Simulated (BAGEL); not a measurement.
# CH5N (methylamine) at HF/6-31G(d) (density fitting with qzvpp-jkfit, spherical functions)

Aim: the vertical ionisation energy of CH5N (methylamine) at HF/6-31G* (density fitting with qzvpp-jkfit, spherical functions), from 2 runs. 

The results are computed with BAGEL 1.2.2.

**Experimental background.**

NIST CCCBDB quotes, for the gas: dipole moment 1.31 D.

The runs below are set against these values where they give the same quantity.

## (1) The molecule

The species is CH5N (7 atoms), meant as a singlet with charge 0. As SMILES, `CN`. The shape is that of a PBE0-D4/def2-TZVP optimisation.

Bond lengths: C1–N2 1.453 Å, C1–H3 1.100 Å, C1–H4 1.092 Å, C1–H5 1.092 Å, N2–H6 1.012 Å, N2–H7 1.012 Å. Angles: C1–N2–H6 110.6°, C1–N2–H7 110.6°, N2–C1–H3 115.4°, N2–C1–H4 109.4°, N2–C1–H5 109.4°, H6–N2–H7 106.7°, H3–C1–H4 107.7°, H3–C1–H5 107.7°, H4–C1–H5 106.9°.

## (2) A single-point energy at HF/6-31G(d) (density fitting with qzvpp-jkfit, spherical functions)

hf.json reads:

```json
{ "bagel": [

{
  "title": "molecule",
  "basis": "6-31gs.json",
  "df_basis": "qzvpp-jkfit",
  "angstrom": "true",
  "geometry": [
    { "atom": "C", "xyz": [      -0.473800,      -0.138400,      -0.281500 ] },
    { "atom": "N", "xyz": [       0.801600,       0.390900,       0.170500 ] },
    { "atom": "H", "xyz": [      -0.984400,      -0.806400,       0.427500 ] },
    { "atom": "H", "xyz": [      -0.327200,      -0.690700,      -1.212500 ] },
    { "atom": "H", "xyz": [      -1.150500,       0.689300,      -0.505500 ] },
    { "atom": "H", "xyz": [       1.448000,      -0.360600,       0.373500 ] },
    { "atom": "H", "xyz": [       0.686300,       0.915800,       1.027900 ] }
  ]
},

{
  "title": "hf"
},

{
  "title": "print",
  "file": "orbitals.molden",
  "orbitals": "true"
}

]}
```

The basis set 6-31G* is read from a file made from the Basis Set Exchange's data (not shown).

Command:

```sh
$ BAGEL_NUM_THREADS=1 BAGEL hf.json > hf.out
```

What it wrote:

```text
* using 1 threads per process

  ===============================================================
  ===============================================================

  *** Geometry ***

  { "atom" : "C", "xyz" : [     -0.895352,     -0.261538,     -0.531958 ] },
  { "atom" : "N", "xyz" : [      1.514804,      0.738694,      0.322198 ] },
  { "atom" : "H", "xyz" : [     -1.860246,     -1.523875,      0.807858 ] },
  { "atom" : "H", "xyz" : [     -0.618318,     -1.305234,     -2.291293 ] },
  { "atom" : "H", "xyz" : [     -2.174130,      1.302588,     -0.955257 ] },
  { "atom" : "H", "xyz" : [      2.736323,     -0.681435,      0.705813 ] },
  { "atom" : "H", "xyz" : [      1.296919,      1.730611,      1.942449 ] },

  Number of auxiliary basis functions:      242

  Since a DF basis is specified, we compute 2- and 3-index integrals:
    o Being stored without compression. Storage requirement is 0.003 GB

  Number of basis functions:       38
  Number of electrons      :       18

    * METHOD: MOLECULE                             0.04

  *** RHF ***

  === Nuclear Repulsion ===
    42.1408785982

      * DIIS with orbital gradients will be used.

  === RHF iteration (6-31gs.json) ===
      0        -95.09398821          0.03284474           0.00
      1        -95.18213041          0.01554894           0.00
      2        -95.20796699          0.00258880           0.00
      3        -95.20874439          0.00032856           0.00
      4        -95.20876174          0.00010660           0.00
      5        -95.20876438          0.00003086           0.00
      6        -95.20876479          0.00000856           0.00
      7        -95.20876483          0.00000206           0.00
      8        -95.20876483          0.00000043           0.00
      9        -95.20876483          0.00000016           0.00
     10        -95.20876483          0.00000005           0.00
     11        -95.20876483          0.00000001           0.00
     12        -95.20876483          0.00000000           0.00
    * SCF iteration converged.

    * Permanent dipole moment:
           (    0.191422,     0.345539,    -0.451198) a.u.

    * METHOD: HF                                   0.07

    * METHOD: PRINT                                0.00

  ===============================================================
```

Wall time 0.28 s (1 thread of Arm Neoverse V2, shared host).

## (3) The doublet cation, same level

input.json reads:

```json
{ "bagel": [

{
  "title": "molecule",
  "basis": "6-31gs.json",
  "df_basis": "qzvpp-jkfit",
  "angstrom": "true",
  "geometry": [
    { "atom": "C", "xyz": [   -0.473800,   -0.138400,   -0.281500 ] },
    { "atom": "N", "xyz": [    0.801600,    0.390900,    0.170500 ] },
    { "atom": "H", "xyz": [   -0.984400,   -0.806400,    0.427500 ] },
    { "atom": "H", "xyz": [   -0.327200,   -0.690700,   -1.212500 ] },
    { "atom": "H", "xyz": [   -1.150500,    0.689300,   -0.505500 ] },
    { "atom": "H", "xyz": [    1.448000,   -0.360600,    0.373500 ] },
    { "atom": "H", "xyz": [    0.686300,    0.915800,    1.027900 ] }
  ]
},
{
  "title": "uhf",
  "charge": 1,
  "nopen": 1
},
{
  "title": "print",
  "file": "orbitals.molden",
  "orbitals": "true"
}

]}
```

The basis set 6-31G* is read from a file made from the Basis Set Exchange's data (not shown).

Command:

```sh
$ BAGEL_NUM_THREADS=1 BAGEL input.json > input.out
```

What it wrote:

```text
* using 1 threads per process

  ===============================================================
  ===============================================================

  *** Geometry ***

  { "atom" : "C", "xyz" : [     -0.895352,     -0.261538,     -0.531958 ] },
  { "atom" : "N", "xyz" : [      1.514804,      0.738694,      0.322198 ] },
  { "atom" : "H", "xyz" : [     -1.860246,     -1.523875,      0.807858 ] },
  { "atom" : "H", "xyz" : [     -0.618318,     -1.305234,     -2.291293 ] },
  { "atom" : "H", "xyz" : [     -2.174130,      1.302588,     -0.955257 ] },
  { "atom" : "H", "xyz" : [      2.736323,     -0.681435,      0.705813 ] },
  { "atom" : "H", "xyz" : [      1.296919,      1.730611,      1.942449 ] },

  Number of auxiliary basis functions:      242

  Since a DF basis is specified, we compute 2- and 3-index integrals:
    o Being stored without compression. Storage requirement is 0.003 GB

  Number of basis functions:       38
  Number of electrons      :       18

    * METHOD: MOLECULE                             0.04

  *** Open-shell HF ***

  === Nuclear Repulsion ===
    42.1408785982

      * DIIS with orbital gradients will be used.

  === UHF iteration (6-31gs.json) ===
      0        -94.80768404          0.04184805           0.01
      1        -94.87673800          0.02017893           0.01
      2        -94.89390999          0.00964394           0.01
      3        -94.89954886          0.00479283           0.01
      4        -94.90337265          0.00141080           0.01
      5        -94.90379017          0.00035082           0.01
      6        -94.90382360          0.00014674           0.01
      7        -94.90383278          0.00008596           0.01
      8        -94.90383700          0.00002855           0.01
      9        -94.90383726          0.00000990           0.01
     10        -94.90383730          0.00000409           0.01
     11        -94.90383731          0.00000191           0.01
     12        -94.90383732          0.00000097           0.01
     13        -94.90383732          0.00000044           0.01
     14        -94.90383732          0.00000019           0.01
     15        -94.90383732          0.00000008           0.01
     16        -94.90383732          0.00000004           0.01
     17        -94.90383732          0.00000002           0.01
     18        -94.90383732          0.00000001           0.01
    * SCF iteration converged.

    * S^2 (UHF) is 0.7604

    * Permanent dipole moment:
           (   -0.497773,     0.017702,    -0.614002) a.u.

    * METHOD: UHF                                  0.15

    * METHOD: PRINT                                0.00

  ===============================================================
```

Run time: 0.34 s. Hardware: 1 thread of Arm Neoverse V2, shared host.

## (4) Summary of results

Level: HF/6-31G* (density fitting with qzvpp-jkfit, spherical functions).

```
                                          quantity         value
                        singlet CH5N: total energy  -95.20876 Eh
                       singlet CH5N: dipole moment        1.52 D
                         singlet CH5N: HOMO energy     -10.45 eV
                         singlet CH5N: LUMO energy       6.23 eV
                       singlet CH5N: HOMO–LUMO gap      16.68 eV
                      doublet cation: total energy  -94.90384 Eh
                              doublet cation: ⟨S²⟩         0.760
vertical ionisation energy (to the doublet cation)      8.298 eV
```

What this shows: The vertical ionisation energy comes to 8.30 eV (801 kJ/mol). The negative HOMO energy of the first species, 10.45 eV, lies 2.15 eV above that difference. At HF/6-31G*: Experiment gives 1.31 D for the dipole moment (NIST CCCBDB), so the computed value is 0.21 D (16 %) too high.
